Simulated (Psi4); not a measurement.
# wB97M-V/def2-TZVPPD run of N2 (nitrogen)

What is the vertical ionisation energy of N2 (nitrogen) at wB97M-V/def2-TZVPPD? 

Program for the calculation: Psi4 1.11.

**Experimental background.**

NIST CCCBDB quotes, for the gas: vertical ionisation energy 15.58 eV.

How close the calculation comes is told below.

### Step 1. The structure to begin with

N2: 2 atoms, total charge 0, spin state singlet. SMILES: `N#N`. The shape is that of a PBE0-D4/def2-TZVP optimisation.

Bond lengths: N1–N2 1.090 Å.

### Step 2. A single-point energy at wB97M-V/def2-TZVPPD

Input file n2.xyz:

```xyz
2
N2
N      0.465500    -0.150300     0.239800
N     -0.465500     0.150300    -0.239800
```

Input file n2.py:

```python
import psi4

psi4.set_memory(1600000000)
psi4.set_num_threads(1)
psi4.set_output_file('psi4.out', False)

with open('n2.xyz') as f:
    atoms = ''.join(f.readlines()[2:])
geom = psi4.geometry('0 1\n' + atoms + 'symmetry c1\nno_reorient\nno_com')

options = {'basis': 'def2-TZVPPD', 'puream': True, 'e_convergence': 1e-09, 'd_convergence': 1e-08, 'scf_type': 'pk', 'dft_radial_points': 99, 'dft_spherical_points': 590}
psi4.set_options(options)

e, wfn = psi4.energy("wb97m-v", return_wfn=True)
print('E =', round(e, 9))
```

Started as:

```bash
$ python n2.py
```

psi4.out:

```text
[...]
  Running in c1 symmetry.
[...]
  Nuclear repulsion =   23.798341769446314
[...]
  Multiplicity = 1
[...]
  Nalpha       = 7
  Nbeta        = 7
[...]
    Number of basis functions: 74
[...]
   @RKS iter   1:  -109.53345041336782   -7.11442e-01   3.03584e-03 ADIIS/DIIS
[...]
   @RKS iter   8:  -109.55256514374469   -1.87583e-12   1.48579e-09 DIIS
[...]
    Orbital Energies [Eh]
    ---------------------
    Doubly Occupied:
       1A    -14.606866     2A    -14.605045     3A     -1.258476
       4A     -0.668292     5A     -0.576162     6A     -0.576162
       7A     -0.544471
[...]
  @RKS Final Energy:  -109.55256514374469
   => Energetics <=
    Nuclear Repulsion Energy =             23.7983417694463135
    One-Electron Energy =                -194.8163212428265183
    Two-Electron Energy =                  71.3046477659443383
    DFT Exchange-Correlation Energy =      -9.8981620997080739
    Empirical Dispersion Energy =           0.0000000000000000
    VV10 Nonlocal Energy =                  0.0589286633992488
    Total Energy =                       -109.5525651437446868
[...]
 Multipole Moments:
 ------------------------------------------------------------------------------------
     Multipole            Electronic (a.u.)      Nuclear  (a.u.)        Total (a.u.)
 ------------------------------------------------------------------------------------
 L = 1.  Multiply by 2.5417464519 to convert [e a0] to [Debye]
 Dipole X            :         -0.0000000            0.0000000           -0.0000000
 Dipole Y            :          0.0000000            0.0000000            0.0000000
 Dipole Z            :         -0.0000000            0.0000000           -0.0000000
 Magnitude           :                                                    0.0000000
[...]
```

Standard output:

```text
E = -109.552565144
```

It took 20 s on 1 thread of Intel Xeon Platinum 8259CL at 2.50GHz (Skylake/Cascade Lake), shared host; peak memory 0.87 GiB.

### Step 3. The doublet cation, same level

Input file input.in:

```
memory 1600 MB

molecule m {
  1 2
  N      0.465500    -0.150300     0.239800
  N     -0.465500     0.150300    -0.239800
  symmetry c1
  no_reorient
  no_com
}

set globals {
  basis def2-TZVPPD
  reference uks
  puream true
  e_convergence 1e-09
  d_convergence 1e-08
  scf_type pk
  dft_radial_points 99
  dft_spherical_points 590
  maxiter 100
}

result, w = energy('wb97m-v', return_wfn=True)
```

Started as:

```bash
$ psi4 -i input.in -o input.out -n 1
```

input.out:

```text
[...]
  Running in c1 symmetry.
[...]
  Nuclear repulsion =   23.798341769446314
[...]
  Multiplicity = 2
[...]
  Nalpha       = 7
  Nbeta        = 6
[...]
    Number of basis functions: 74
[...]
   @UKS iter   1:  -108.94453871008452   -1.22531e-01   2.31189e-03 ADIIS/DIIS
[...]
   @UKS iter   9:  -108.96542225866389   -6.39488e-13   8.93584e-10 DIIS
[...]
   @S^2 Observed:                7.529979722E-01
[...]
    Orbital Energies [Eh]
    ---------------------
    Alpha Occupied:
       1A    -15.096085     2A    -15.094234     3A     -1.701729
       4A     -1.116911     5A     -1.004692     6A     -0.995443
       7A     -0.995443
    Alpha Virtual:
       8A     -0.330321     9A     -0.330321    10A     -0.128805
      11A     -0.080230    12A      0.030647    13A      0.059002
      14A      0.059002    15A      0.062473    16A      0.062473
      17A      0.097602    18A      0.097602    19A      0.148558
      20A      0.237207    21A      0.237207    22A      0.241428
      23A      0.241428    24A      0.271787    25A      0.298985
[...]
  @UKS Final Energy:  -108.96542225866389
   => Energetics <=
    Nuclear Repulsion Energy =             23.7983417694463135
    One-Electron Energy =                -188.6172130101729181
    Two-Electron Energy =                  65.4699192455068157
    DFT Exchange-Correlation Energy =      -9.6720746495989189
    Empirical Dispersion Energy =           0.0000000000000000
    VV10 Nonlocal Energy =                  0.0556043861548091
    Total Energy =                       -108.9654222586638923
[...]
 Multipole Moments:
 ------------------------------------------------------------------------------------
     Multipole            Electronic (a.u.)      Nuclear  (a.u.)        Total (a.u.)
 ------------------------------------------------------------------------------------
 L = 1.  Multiply by 2.5417464519 to convert [e a0] to [Debye]
 Dipole X            :         -0.0000000            0.0000000           -0.0000000
 Dipole Y            :          0.0000000            0.0000000            0.0000000
 Dipole Z            :         -0.0000000            0.0000000           -0.0000000
 Magnitude           :                                                    0.0000000
[...]
```

Wall time 30 s (1 thread of Intel Xeon Platinum 8259CL at 2.50GHz (Skylake/Cascade Lake), shared host); peak memory 0.87 GiB.

### Step 4. Summary of results

At wB97M-V/def2-TZVPPD:

| quantity | value |
| --- | --- |
| singlet N2: total energy | -109.55257 Eh |
| singlet N2: dipole moment | 0.00 D |
| singlet N2: HOMO energy | -14.82 eV |
| singlet N2: LUMO energy | 2.04 eV |
| singlet N2: HOMO–LUMO gap | 16.85 eV |
| doublet cation: total energy | -108.96542 Eh |
| doublet cation: HOMO energy (highest over α and β) | -26.58 eV |
| doublet cation: LUMO energy (lowest over α and β) | -17.20 eV |
| doublet cation: ⟨S²⟩ | 0.753 |
| vertical ionisation energy (to the doublet cation) | 15.977 eV |

**Reading.** The vertical ionisation energy comes to 15.98 eV (1542 kJ/mol). −ε(HOMO) before ionisation, 14.82 eV, is 1.16 eV below this ionisation energy. The measured vertical value is 15.58 eV (NIST CCCBDB): this level is 0.40 eV (2.5 %) too high.
